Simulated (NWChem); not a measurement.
# CH4O (SMILES CO) at M06-2X/STO-3G

What is the vertical ionisation energy of CH4O at M06-2X/STO-3G? 

The calculation is run with NWChem 7.3.0.

**Measured values to compare with.**

NIST CCCBDB quotes, for the gas: vertical ionisation energy 10.96 eV.

How close the calculation comes is told below.

### Step 1. The structure to begin with

CH4O has 6 atoms, charge 0, and is taken as a singlet. SMILES: `CO`. The coordinates come from a PBE0-D4/def2-TZVP relaxation.

Bond lengths: C1–O2 1.409 Å, C1–H3 1.090 Å, C1–H4 1.097 Å, C1–H5 1.097 Å, O2–H6 0.959 Å. Angles: C1–O2–H6 108.5°, O2–C1–H3 107.0°, O2–C1–H4 112.4°, O2–C1–H5 112.4°, H3–C1–H4 108.1°, H3–C1–H5 108.1°, H4–C1–H5 108.6°.

### Step 2. The energy at M06-2X/STO-3G

geom.nw reads:

```
start geom
memory total 2200 mb
geometry units angstrom noautosym nocenter noautoz
  C     -0.088400    -0.207400    -0.275700
  O     -0.165000     0.316500     1.030100
  H     -0.864700    -0.968400    -0.360900
  H      0.878800    -0.683600    -0.479200
  H     -0.272700     0.554400    -1.043400
  H      0.512100     0.988500     1.129100
end
basis spherical bse
  * library STO-3G
end
dft
  xc m06-2x
  mult 1
  grid fine
  convergence energy 1e-08
  maxiter 100
  mulliken
  noprint "final vectors analysis"
end
task dft energy
```

Run with:

```bash
$ nwchem geom.nw > geom.out
```

Log:

```text
[...]
          Wavefunction type:  closed shell.
          No. of atoms     :     6
          No. of electrons :    18
[...]
          Charge           :     0
          Spin multiplicity:     1
[...]
          AO basis - number of functions:    14
[...]
              XC Information
              --------------
                       M06-2X Method XC Functional
                     Hartree-Fock (Exact) Exchange  0.540
                        M06-2X Exchange Functional  1.000
                      M06-2X Correlation Potential  1.000
[...]
 d= 0,ls=0.0,diis     1   -114.1127025392 -1.55D+02  5.77D-02  3.08D-01     0.6
[...]
 d= 0,ls=0.0,diis     7   -114.1656844963 -1.43D-09  1.09D-06  3.67D-11     2.9
         Total DFT energy =     -114.165684496276
      One electron energy =     -236.065146486571
           Coulomb energy =       97.032998159505
    Exchange-Corr. energy =      -15.591541706243
 Nuclear repulsion energy =       40.458005537033
[...]
      Total Density - Mulliken Population Analysis
     ---------------------------------------------
    Atom       Charge   Shell Charges
 -----------   ------   -------------------------------------------------------
    1 C    6     6.12   1.99  1.18  2.94
    2 O    8     8.29   2.00  1.83  4.47
    3 H    1     0.92   0.92
    4 H    1     0.94   0.94
    5 H    1     0.94   0.94
    6 H    1     0.80   0.80
[...]
```

Wall time 4.5 s (1 thread of Intel Xeon Platinum 8175M at 2.50GHz (Skylake/Cascade Lake), shared host); peak memory 0.11 GiB.

### Step 3. The doublet cation at the same level

run.nw reads:

```
start run
title "CH4O energy"
memory 2200 mb
charge 1

geometry units angstrom noautosym nocenter noautoz
   C     -0.088400    -0.207400    -0.275700
   O     -0.165000     0.316500     1.030100
   H     -0.864700    -0.968400    -0.360900
   H      0.878800    -0.683600    -0.479200
   H     -0.272700     0.554400    -1.043400
   H      0.512100     0.988500     1.129100
end

basis "ao basis" spherical bse
   * library STO-3G
end

dft
   xc m06-2x
   mult 2
   grid fine
   convergence energy 1e-08
   maxiter 100
   mulliken
   print low
end

task dft energy
```

Run with:

```bash
$ nwchem run.nw > run.out
```

Log:

```text
[...]
 d= 0,ls=0.0,diis     1   -113.7130318435 -1.54D+02  3.51D-02  1.07D-01     0.8
[...]
 d= 0,ls=0.0,diis    10   -113.8476901732 -6.57D-09  9.01D-07  6.10D-11     6.0
[...]
         Total DFT energy =     -113.847690173157
      One electron energy =     -228.487603422626
           Coulomb energy =       89.196226582162
    Exchange-Corr. energy =      -15.014318869726
 Nuclear repulsion energy =       40.458005537033
[...]
      Total Density - Mulliken Population Analysis
     ---------------------------------------------
    Atom       Charge   Shell Charges
 -----------   ------   -------------------------------------------------------
    1 C    6     6.13   1.99  1.22  2.92
    2 O    8     7.91   2.00  1.88  4.04
    3 H    1     0.80   0.80
    4 H    1     0.78   0.78
    5 H    1     0.78   0.78
    6 H    1     0.59   0.59
[...]
      <S2> =      0.7525 (Exact =     0.7500)
[...]
```

Wall time 6.6 s (1 thread of Intel Xeon Platinum 8175M at 2.50GHz (Skylake/Cascade Lake), shared host); peak memory 0.11 GiB.

### Step 4. What came out

Level: M06-2X/STO-3G.

| quantity | value |
| --- | --- |
| singlet CH4O: total energy | -114.16568 Eh |
| singlet CH4O: dipole moment | 1.42 D |
| doublet cation: total energy | -113.84769 Eh |
| doublet cation: ⟨S²⟩ | 0.752 |
| vertical ionisation energy (to the doublet cation) | 8.653 eV |

**Reading.** Removing an electron at fixed nuclei costs 8.65 eV (200 kcal/mol). The measured vertical value is 10.96 eV (NIST CCCBDB): this level is 2.31 eV (21 %) too low. In a minimal basis such a difference can be off by several eV, whatever the method. Mulliken charges (singlet CH4O) run from -0.29 on O2 to +0.20 on H6; they depend strongly on the basis.
